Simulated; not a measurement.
# CHAl (singlet): RKS PBE0, RPA-PBE over a scan of the distance Al1–C2, 6-31G

Aim: run CHAl (singlet) with these functionals over a scan of the distance Al1–C2, and hold them against the top wave-function level at the same points.

Program: an electronic-structure code, Gaussian basis. Level of theory: 6-31G, all electrons in the functionals, frozen cores in the correlation of double hybrids and RPA. These are calculated values, not measurements.

Plan: RKS PBE0, RPA-PBE, at 1.543 Å; 1.773 Å; 1.923 Å; 2.148 Å; 2.380 Å; 2.703 Å; 3.067 Å; 3.570 Å; 4.126 Å; 5.108 Å; 6.504 Å.

35 further runs of the same task are left out: 7 for a known fault of the program, 22 that didn't finish, 6 set aside as unsound or not needed.

### 1 The system

The geometry derives from a PBE0/def2-TZVP stationary point (not a proven minimum). One bond is set to the value named and the two fragments are kept rigid.

3 atoms, charge 0, spin multiplicity 1.

Atoms are counted from 1 here; the program's logs count them from 0.

Bond lengths: Al1–C2 1.924 Å, Al1–H3 1.591 Å. Angles: C2–Al1–H3 180.0°.

No dispersion term is added.

The geometry shown and the zero of energy belong to the point 1.923 Å. The yardstick, FCI, and other wave-function levels (R restricted, U unrestricted, valence and pair active spaces) come from earlier runs.

### 2 RKS PBE0, 1.543 Å

File in.yaml:

```yaml
crystal:
  periodic: [false, false, false]
  atoms:
    - {symbol: Al, position_ang: [0.000000, 0.000000, -0.016037]}
    - {symbol: C, position_ang: [0.000000, 0.000000, -1.559037]}
    - {symbol: H, position_ang: [0.000000, 0.000000, 1.575074]}
basis:
  gaussian: {orbitals: 6-31G}
hamiltonian: {xc: {name: PBE0}}
```

Run with:

```
$ dft run in.yaml --threads 1 --pin off --events-out ev --progress --plain --max-ram 2393MiB
```

Output:

```text
Functional definition: PBE0
  name "PBE0"
  cite "Adamo & Barone, J. Chem. Phys. 110, 6158 (1999) doi:10.1063/1.478522"
  cite "Perdew, Burke & Ernzerhof, Phys. Rev. Lett. 77, 3865 (1996) doi:10.1103/PhysRevLett.77.3865"
  parent pbe
  parameter a = 0.25
  parameter kappa = 0.804
  parameter beta = 0.06672455060314922
  exchange = (1 - a)*pbe_x(kappa = kappa, mu = beta*pi^2/3) + a*exact_x
  correlation = pbe_c(beta = beta)
300 factors; integrals over basis functions are off by at most 1.0e-4 eV
mean field evaluation 1: about -7630.3403 eV, gradient 3.4e1 eV
mean field evaluation 2: about -7600.7293 eV, gradient 7.8e1 eV
mean field evaluation 4: about -7634.4185 eV, gradient 2.3e0 eV
mean field evaluation 8: about -7634.4376 eV, gradient 1.3e-1 eV
mean field evaluation 16: about -7634.4417 eV, gradient 1.6e0 eV
mean field evaluation 32: about -7634.4723 eV, gradient 4.0e-6 eV
mean field evaluation 64: about -7634.4265 eV, gradient 1.2e0 eV
mean field -7634.47232002 eV, -280.5616829295 hartree, gradient 4.0e-6 eV, S^2 0.000000; 8 other end points of the search recorded, 0 dependent functions left out
reference -7634.47234650 eV, -280.5616839026 hartree; 10, 10 occupied and 14, 14 virtual orbitals, 300 factors
Total energy: -7634.47234650 eV, -280.5616839026 hartree
```

Run time: 1.5 s. Hardware: 1 thread of Arm Neoverse V2, shared host.

### 3 RKS PBE0, 1.773 Å

File in.yaml:

```yaml
crystal:
  periodic: [false, false, false]
  atoms:
    - {symbol: Al, position_ang: [0.000000, 0.000000, 0.060630]}
    - {symbol: C, position_ang: [0.000000, 0.000000, -1.712370]}
    - {symbol: H, position_ang: [0.000000, 0.000000, 1.651741]}
basis:
  gaussian: {orbitals: 6-31G}
hamiltonian: {xc: {name: PBE0}}
```

Same command.

Output:

```text
Functional definition: PBE0
  name "PBE0"
  cite "Adamo & Barone, J. Chem. Phys. 110, 6158 (1999) doi:10.1063/1.478522"
  cite "Perdew, Burke & Ernzerhof, Phys. Rev. Lett. 77, 3865 (1996) doi:10.1103/PhysRevLett.77.3865"
  parent pbe
  parameter a = 0.25
  parameter kappa = 0.804
  parameter beta = 0.06672455060314922
  exchange = (1 - a)*pbe_x(kappa = kappa, mu = beta*pi^2/3) + a*exact_x
  correlation = pbe_c(beta = beta)
297 factors; integrals over basis functions are off by at most 1.2e-4 eV
mean field evaluation 1: about -7633.3023 eV, gradient 3.0e1 eV
mean field evaluation 2: about -7597.5178 eV, gradient 7.9e1 eV
mean field evaluation 4: about -7636.7104 eV, gradient 3.1e0 eV
mean field evaluation 8: about -7636.7481 eV, gradient 1.8e-1 eV
mean field evaluation 16: about -7636.7482 eV, gradient 4.7e-5 eV
mean field -7636.74823630 eV, -280.6453213102 hartree, gradient 4.7e-5 eV, S^2 0.000000; 0 other end points of the search recorded, 0 dependent functions left out
reference -7636.74826278 eV, -280.6453222831 hartree; 10, 10 occupied and 14, 14 virtual orbitals, 297 factors
Total energy: -7636.74826278 eV, -280.6453222831 hartree
```

It took 0.39 s on 1 thread of Arm Neoverse V2, shared host.

### 4 RKS PBE0, 1.923 Å

File in.yaml:

```yaml
crystal:
  periodic: [false, false, false]
  atoms:
    - {symbol: Al, position_ang: [0.000000, 0.000000, 0.110806]}
    - {symbol: C, position_ang: [0.000000, 0.000000, -1.812723]}
    - {symbol: H, position_ang: [0.000000, 0.000000, 1.701917]}
basis:
  gaussian: {orbitals: 6-31G}
hamiltonian: {xc: {name: PBE0}}
```

Same command.

Output:

```text
Functional definition: PBE0
  name "PBE0"
  cite "Adamo & Barone, J. Chem. Phys. 110, 6158 (1999) doi:10.1063/1.478522"
  cite "Perdew, Burke & Ernzerhof, Phys. Rev. Lett. 77, 3865 (1996) doi:10.1103/PhysRevLett.77.3865"
  parent pbe
  parameter a = 0.25
  parameter kappa = 0.804
  parameter beta = 0.06672455060314922
  exchange = (1 - a)*pbe_x(kappa = kappa, mu = beta*pi^2/3) + a*exact_x
  correlation = pbe_c(beta = beta)
297 factors; integrals over basis functions are off by at most 1.3e-4 eV
mean field evaluation 1: about -7633.9626 eV, gradient 2.8e1 eV
mean field evaluation 2: about -7614.7519 eV, gradient 6.4e1 eV
mean field evaluation 4: about -7637.1345 eV, gradient 1.3e0 eV
mean field evaluation 8: about -7637.1395 eV, gradient 4.9e-2 eV
mean field -7637.13951753 eV, -280.6597006301 hartree, gradient 2.7e-5 eV, S^2 0.000000; 0 other end points of the search recorded, 0 dependent functions left out
reference -7637.13954288 eV, -280.6597015616 hartree; 10, 10 occupied and 14, 14 virtual orbitals, 297 factors
Total energy: -7637.13954288 eV, -280.6597015616 hartree
```

Wall time 0.39 s (1 thread of Arm Neoverse V2, shared host).

### 5 RKS PBE0, 2.148 Å

File in.yaml:

```yaml
crystal:
  periodic: [false, false, false]
  atoms:
    - {symbol: Al, position_ang: [0.000000, 0.000000, 0.185630]}
    - {symbol: C, position_ang: [0.000000, 0.000000, -1.962370]}
    - {symbol: H, position_ang: [0.000000, 0.000000, 1.776741]}
basis:
  gaussian: {orbitals: 6-31G}
hamiltonian: {xc: {name: PBE0}}
```

Launched as before.

Output:

```text
Functional definition: PBE0
  name "PBE0"
  cite "Adamo & Barone, J. Chem. Phys. 110, 6158 (1999) doi:10.1063/1.478522"
  cite "Perdew, Burke & Ernzerhof, Phys. Rev. Lett. 77, 3865 (1996) doi:10.1103/PhysRevLett.77.3865"
  parent pbe
  parameter a = 0.25
  parameter kappa = 0.804
  parameter beta = 0.06672455060314922
  exchange = (1 - a)*pbe_x(kappa = kappa, mu = beta*pi^2/3) + a*exact_x
  correlation = pbe_c(beta = beta)
297 factors; integrals over basis functions are off by at most 1.4e-4 eV
mean field evaluation 1: about -7634.0675 eV, gradient 2.6e1 eV
mean field evaluation 2: about -7613.5106 eV, gradient 6.1e1 eV
mean field evaluation 4: about -7636.9718 eV, gradient 1.3e0 eV
mean field evaluation 8: about -7636.9776 eV, gradient 5.9e-2 eV
mean field -7636.97763427 eV, -280.6537515301 hartree, gradient 1.5e-5 eV, S^2 0.000000; 0 other end points of the search recorded, 0 dependent functions left out
reference -7636.97765905 eV, -280.6537524407 hartree; 10, 10 occupied and 14, 14 virtual orbitals, 297 factors
Total energy: -7636.97765905 eV, -280.6537524407 hartree
```

Wall time 0.36 s (1 thread of Arm Neoverse V2, shared host).

From 1.923 Å: +3.7 kcal/mol.

### 6 RKS PBE0, 2.380 Å

File in.yaml:

```yaml
crystal:
  periodic: [false, false, false]
  atoms:
    - {symbol: Al, position_ang: [0.000000, 0.000000, 0.262963]}
    - {symbol: C, position_ang: [0.000000, 0.000000, -2.117037]}
    - {symbol: H, position_ang: [0.000000, 0.000000, 1.854074]}
basis:
  gaussian: {orbitals: 6-31G}
hamiltonian: {xc: {name: PBE0}}
```

Same command.

Output:

```text
Functional definition: PBE0
  name "PBE0"
  cite "Adamo & Barone, J. Chem. Phys. 110, 6158 (1999) doi:10.1063/1.478522"
  cite "Perdew, Burke & Ernzerhof, Phys. Rev. Lett. 77, 3865 (1996) doi:10.1103/PhysRevLett.77.3865"
  parent pbe
  parameter a = 0.25
  parameter kappa = 0.804
  parameter beta = 0.06672455060314922
  exchange = (1 - a)*pbe_x(kappa = kappa, mu = beta*pi^2/3) + a*exact_x
  correlation = pbe_c(beta = beta)
297 factors; integrals over basis functions are off by at most 1.4e-4 eV
mean field evaluation 1: about -7633.7188 eV, gradient 2.5e1 eV
mean field evaluation 2: about -7611.4527 eV, gradient 5.8e1 eV
mean field evaluation 4: about -7636.3179 eV, gradient 4.9e0 eV
mean field evaluation 8: about -7636.4225 eV, gradient 1.6e-1 eV
mean field evaluation 16: about -7636.4226 eV, gradient 7.6e-5 eV
mean field -7636.42258521 eV, -280.6333538532 hartree, gradient 7.6e-5 eV, S^2 0.000000; 0 other end points of the search recorded, 0 dependent functions left out
reference -7636.42261017 eV, -280.6333547705 hartree; 10, 10 occupied and 14, 14 virtual orbitals, 297 factors
Total energy: -7636.42261017 eV, -280.6333547705 hartree
```

Wall time 0.39 s (1 thread of Arm Neoverse V2, shared host).

From 1.923 Å: +16.5 kcal/mol.

### 7 RKS PBE0, 2.703 Å

File in.yaml:

```yaml
crystal:
  periodic: [false, false, false]
  atoms:
    - {symbol: Al, position_ang: [0.000000, 0.000000, 0.370630]}
    - {symbol: C, position_ang: [0.000000, 0.000000, -2.332370]}
    - {symbol: H, position_ang: [0.000000, 0.000000, 1.961741]}
basis:
  gaussian: {orbitals: 6-31G}
hamiltonian: {xc: {name: PBE0}}
```

Launched as before.

Output:

```text
Functional definition: PBE0
  name "PBE0"
  cite "Adamo & Barone, J. Chem. Phys. 110, 6158 (1999) doi:10.1063/1.478522"
  cite "Perdew, Burke & Ernzerhof, Phys. Rev. Lett. 77, 3865 (1996) doi:10.1103/PhysRevLett.77.3865"
  parent pbe
  parameter a = 0.25
  parameter kappa = 0.804
  parameter beta = 0.06672455060314922
  exchange = (1 - a)*pbe_x(kappa = kappa, mu = beta*pi^2/3) + a*exact_x
  correlation = pbe_c(beta = beta)
297 factors; integrals over basis functions are off by at most 1.5e-4 eV
mean field evaluation 1: about -7633.2079 eV, gradient 2.2e1 eV
mean field evaluation 2: about -7608.8959 eV, gradient 5.3e1 eV
mean field evaluation 4: about -7634.1379 eV, gradient 1.7e1 eV
mean field evaluation 8: about -7635.5663 eV, gradient 5.3e-2 eV
mean field evaluation 16: about -7635.5651 eV, gradient 7.9e-6 eV
mean field -7635.56509410 eV, -280.6018416363 hartree, gradient 7.1e-6 eV, S^2 0.000000; 0 other end points of the search recorded, 0 dependent functions left out
reference -7635.56511938 eV, -280.6018425653 hartree; 10, 10 occupied and 14, 14 virtual orbitals, 297 factors
Total energy: -7635.56511938 eV, -280.6018425653 hartree
```

It took 0.36 s on 1 thread of Arm Neoverse V2, shared host.

From 1.923 Å: +36.3 kcal/mol.

### 8 RKS PBE0, 3.067 Å

File in.yaml:

```yaml
crystal:
  periodic: [false, false, false]
  atoms:
    - {symbol: Al, position_ang: [0.000000, 0.000000, 0.491963]}
    - {symbol: C, position_ang: [0.000000, 0.000000, -2.575037]}
    - {symbol: H, position_ang: [0.000000, 0.000000, 2.083074]}
basis:
  gaussian: {orbitals: 6-31G}
hamiltonian: {xc: {name: PBE0}}
```

Same command.

Output:

```text
Functional definition: PBE0
  name "PBE0"
  cite "Adamo & Barone, J. Chem. Phys. 110, 6158 (1999) doi:10.1063/1.478522"
  cite "Perdew, Burke & Ernzerhof, Phys. Rev. Lett. 77, 3865 (1996) doi:10.1103/PhysRevLett.77.3865"
  parent pbe
  parameter a = 0.25
  parameter kappa = 0.804
  parameter beta = 0.06672455060314922
  exchange = (1 - a)*pbe_x(kappa = kappa, mu = beta*pi^2/3) + a*exact_x
  correlation = pbe_c(beta = beta)
297 factors; integrals over basis functions are off by at most 1.5e-4 eV
mean field evaluation 1: about -7633.0781 eV, gradient 1.9e1 eV
mean field evaluation 2: about -7607.3178 eV, gradient 4.8e1 eV
mean field evaluation 4: about -7631.7740 eV, gradient 2.4e1 eV
mean field evaluation 8: about -7634.8416 eV, gradient 4.5e-2 eV
mean field evaluation 16: about -7634.8319 eV, gradient 1.0e0 eV
mean field -7634.83985813 eV, -280.5751897058 hartree, gradient 1.7e-5 eV, S^2 0.000000; 1 other end points of the search recorded, 0 dependent functions left out
reference -7634.83988426 eV, -280.5751906660 hartree; 10, 10 occupied and 14, 14 virtual orbitals, 297 factors
Total energy: -7634.83988426 eV, -280.5751906660 hartree
```

It took 0.45 s on 1 thread of Arm Neoverse V2, shared host.

From 1.923 Å: +53.0 kcal/mol.

### 9 RKS PBE0, 3.570 Å

File in.yaml:

```yaml
crystal:
  periodic: [false, false, false]
  atoms:
    - {symbol: Al, position_ang: [0.000000, 0.000000, 0.659630]}
    - {symbol: C, position_ang: [0.000000, 0.000000, -2.910370]}
    - {symbol: H, position_ang: [0.000000, 0.000000, 2.250741]}
basis:
  gaussian: {orbitals: 6-31G}
hamiltonian: {xc: {name: PBE0}}
```

Launched as before.

Output:

```text
Functional definition: PBE0
  name "PBE0"
  cite "Adamo & Barone, J. Chem. Phys. 110, 6158 (1999) doi:10.1063/1.478522"
  cite "Perdew, Burke & Ernzerhof, Phys. Rev. Lett. 77, 3865 (1996) doi:10.1103/PhysRevLett.77.3865"
  parent pbe
  parameter a = 0.25
  parameter kappa = 0.804
  parameter beta = 0.06672455060314922
  exchange = (1 - a)*pbe_x(kappa = kappa, mu = beta*pi^2/3) + a*exact_x
  correlation = pbe_c(beta = beta)
297 factors; integrals over basis functions are off by at most 1.5e-4 eV
mean field evaluation 1: about -7633.4830 eV, gradient 1.2e1 eV
mean field evaluation 2: about -7609.6256 eV, gradient 4.6e1 eV
mean field evaluation 4: about -7634.1822 eV, gradient 4.2e0 eV
mean field evaluation 8: about -7634.3290 eV, gradient 6.9e-2 eV
mean field evaluation 16: about -7634.3291 eV, gradient 1.1e-5 eV
mean field -7634.32908056 eV, -280.5564189763 hartree, gradient 1.1e-5 eV, S^2 0.000000; 1 other end points of the search recorded, 0 dependent functions left out
reference -7634.32910620 eV, -280.5564199186 hartree; 10, 10 occupied and 14, 14 virtual orbitals, 297 factors
Total energy: -7634.32910620 eV, -280.5564199186 hartree
```

It took 0.45 s on 1 thread of Arm Neoverse V2, shared host.

From 1.923 Å: +64.8 kcal/mol.

### 10 RKS PBE0, 4.126 Å

File in.yaml:

```yaml
crystal:
  periodic: [false, false, false]
  atoms:
    - {symbol: Al, position_ang: [0.000000, 0.000000, 0.844963]}
    - {symbol: C, position_ang: [0.000000, 0.000000, -3.281037]}
    - {symbol: H, position_ang: [0.000000, 0.000000, 2.436074]}
basis:
  gaussian: {orbitals: 6-31G}
hamiltonian: {xc: {name: PBE0}}
```

Same command.

Output:

```text
Functional definition: PBE0
  name "PBE0"
  cite "Adamo & Barone, J. Chem. Phys. 110, 6158 (1999) doi:10.1063/1.478522"
  cite "Perdew, Burke & Ernzerhof, Phys. Rev. Lett. 77, 3865 (1996) doi:10.1103/PhysRevLett.77.3865"
  parent pbe
  parameter a = 0.25
  parameter kappa = 0.804
  parameter beta = 0.06672455060314922
  exchange = (1 - a)*pbe_x(kappa = kappa, mu = beta*pi^2/3) + a*exact_x
  correlation = pbe_c(beta = beta)
297 factors; integrals over basis functions are off by at most 1.5e-4 eV
mean field evaluation 1: about -7633.7428 eV, gradient 8.5e0 eV
mean field evaluation 2: about -7633.9995 eV, gradient 4.8e0 eV
mean field evaluation 4: about -7634.1136 eV, gradient 3.6e-1 eV
mean field evaluation 8: about -7634.1127 eV, gradient 2.6e-2 eV
mean field evaluation 16: about -7634.1127 eV, gradient 2.4e-5 eV
mean field -7634.11270731 eV, -280.5484674062 hartree, gradient 1.4e-6 eV, S^2 0.000000; 1 other end points of the search recorded, 0 dependent functions left out
reference -7634.11273463 eV, -280.5484684101 hartree; 10, 10 occupied and 14, 14 virtual orbitals, 297 factors
Total energy: -7634.11273463 eV, -280.5484684101 hartree
```

Run time: 0.54 s. Hardware: 1 thread of Arm Neoverse V2, shared host.

From 1.923 Å: +69.8 kcal/mol.

### 11 RKS PBE0, 5.108 Å

File in.yaml:

```yaml
crystal:
  periodic: [false, false, false]
  atoms:
    - {symbol: Al, position_ang: [0.000000, 0.000000, 1.172296]}
    - {symbol: C, position_ang: [0.000000, 0.000000, -3.935704]}
    - {symbol: H, position_ang: [0.000000, 0.000000, 2.763407]}
basis:
  gaussian: {orbitals: 6-31G}
hamiltonian: {xc: {name: PBE0}}
```

Launched as before.

Output (excerpt; [...] marks lines left out):

```text
Functional definition: PBE0
  name "PBE0"
  cite "Adamo & Barone, J. Chem. Phys. 110, 6158 (1999) doi:10.1063/1.478522"
  cite "Perdew, Burke & Ernzerhof, Phys. Rev. Lett. 77, 3865 (1996) doi:10.1103/PhysRevLett.77.3865"
  parent pbe
[...]
297 factors; integrals over basis functions are off by at most 2.0e-4 eV
[...]
mean field -7634.00056682 eV, -280.5443463193 hartree, gradient 7.1e-6 eV, S^2 0.000000; 4 other end points of the search recorded, 0 dependent functions left out
reference -7634.00059445 eV, -280.5443473344 hartree; 10, 10 occupied and 14, 14 virtual orbitals, 297 factors
Total energy: -7634.00059445 eV, -280.5443473344 hartree
```

Run time: 1.9 s. Hardware: 1 thread of Arm Neoverse V2, shared host.

From 1.923 Å: +72.4 kcal/mol.

### 12 RKS PBE0, 6.504 Å

File in.yaml:

```yaml
crystal:
  periodic: [false, false, false]
  atoms:
    - {symbol: Al, position_ang: [0.000000, 0.000000, 1.637630]}
    - {symbol: C, position_ang: [0.000000, 0.000000, -4.866370]}
    - {symbol: H, position_ang: [0.000000, 0.000000, 3.228741]}
basis:
  gaussian: {orbitals: 6-31G}
hamiltonian: {xc: {name: PBE0}}
```

Same command.

Output (excerpt; [...] marks lines left out):

```text
Functional definition: PBE0
  name "PBE0"
  cite "Adamo & Barone, J. Chem. Phys. 110, 6158 (1999) doi:10.1063/1.478522"
  cite "Perdew, Burke & Ernzerhof, Phys. Rev. Lett. 77, 3865 (1996) doi:10.1103/PhysRevLett.77.3865"
  parent pbe
[...]
297 factors; integrals over basis functions are off by at most 1.5e-4 eV
[...]
mean field -7633.97459199 eV, -280.5433917619 hartree, gradient 3.8e-6 eV, S^2 0.000000; 3 other end points of the search recorded, 0 dependent functions left out
reference -7633.97462108 eV, -280.5433928308 hartree; 10, 10 occupied and 14, 14 virtual orbitals, 297 factors
Total energy: -7633.97462108 eV, -280.5433928308 hartree
```

Run time: 1.1 s. Hardware: 1 thread of Arm Neoverse V2, shared host.

From 1.923 Å: +73.0 kcal/mol.

### 13 RPA-PBE, 1.543 Å

File in.yaml:

```yaml
crystal:
  periodic: [false, false, false]
  atoms:
    - {symbol: Al, position_ang: [0.000000, 0.000000, -0.016037]}
    - {symbol: C, position_ang: [0.000000, 0.000000, -1.559037]}
    - {symbol: H, position_ang: [0.000000, 0.000000, 1.575074]}
basis:
  gaussian: {orbitals: 6-31G}
magnetization: {spin_polarized: true, initial_magnetization: 0}
hamiltonian: {xc: {name: PBE}}
correlation: {method: rpa, electrons: outside_noble_gas}
```

Launched as before.

Output (excerpt; [...] marks lines left out):

```text
Functional definition: PBE
  name "PBE"
  cite "Perdew, Burke & Ernzerhof, Phys. Rev. Lett. 77, 3865 (1996) doi:10.1103/PhysRevLett.77.3865"
  parent pbe
[...]
300 factors; integrals over basis functions are off by at most 1.0e-4 eV
[...]
mean field -7635.26547419 eV, -280.5908308078 hartree, gradient 2.5e-6 eV, S^2 1.002518; 18 other end points of the search recorded, 0 dependent functions left out
6 core orbitals not correlated: weight in the atoms' cores, before any rotation towards them, 1.000 or more for the frozen orbitals, at most 0.000 for the correlated occupied ones
reference -7619.52429426 eV, -280.0123531149 hartree; 4, 4 occupied and 14, 14 virtual orbitals, 300 factors
Total energy: -7624.89386424 eV, -280.2096811722 hartree
```

It took 19 s on 1 thread of Arm Neoverse V2, shared host.

From the report: ⟨S²⟩ of the determinant 1.003 (pure singlet: 0.00). The determinant is far from a pure spin state, so its energy mixes those of several spin states (harmless only where they are near-degenerate, as at dissociation).

### 14 RPA-PBE, 1.773 Å

File in.yaml:

```yaml
crystal:
  periodic: [false, false, false]
  atoms:
    - {symbol: Al, position_ang: [0.000000, 0.000000, 0.060630]}
    - {symbol: C, position_ang: [0.000000, 0.000000, -1.712370]}
    - {symbol: H, position_ang: [0.000000, 0.000000, 1.651741]}
basis:
  gaussian: {orbitals: 6-31G}
magnetization: {spin_polarized: true, initial_magnetization: 0}
hamiltonian: {xc: {name: PBE}}
correlation: {method: rpa, electrons: outside_noble_gas}
```

The command is unchanged.

Output (excerpt; [...] marks lines left out):

```text
Functional definition: PBE
  name "PBE"
  cite "Perdew, Burke & Ernzerhof, Phys. Rev. Lett. 77, 3865 (1996) doi:10.1103/PhysRevLett.77.3865"
  parent pbe
[...]
297 factors; integrals over basis functions are off by at most 1.2e-4 eV
[...]
mean field -7637.06437433 eV, -280.6569391683 hartree, gradient 1.8e-6 eV, S^2 1.000000; 17 other end points of the search recorded, 0 dependent functions left out
6 core orbitals not correlated: weight in the atoms' cores, before any rotation towards them, 1.000 or more for the frozen orbitals, at most 0.000 for the correlated occupied ones
reference -7621.05648534 eV, -280.0686600987 hartree; 4, 4 occupied and 14, 14 virtual orbitals, 297 factors
Total energy: -7626.81606408 eV, -280.2803207134 hartree
```

Run time: 7.5 s. Hardware: 1 thread of Arm Neoverse V2, shared host.

From the report: ⟨S²⟩ of the determinant 1.000 (pure singlet: 0.00). The determinant is far from a pure spin state, so its energy mixes those of several spin states (harmless only where they are near-degenerate, as at dissociation).

(Continued in part 2 of 2.)
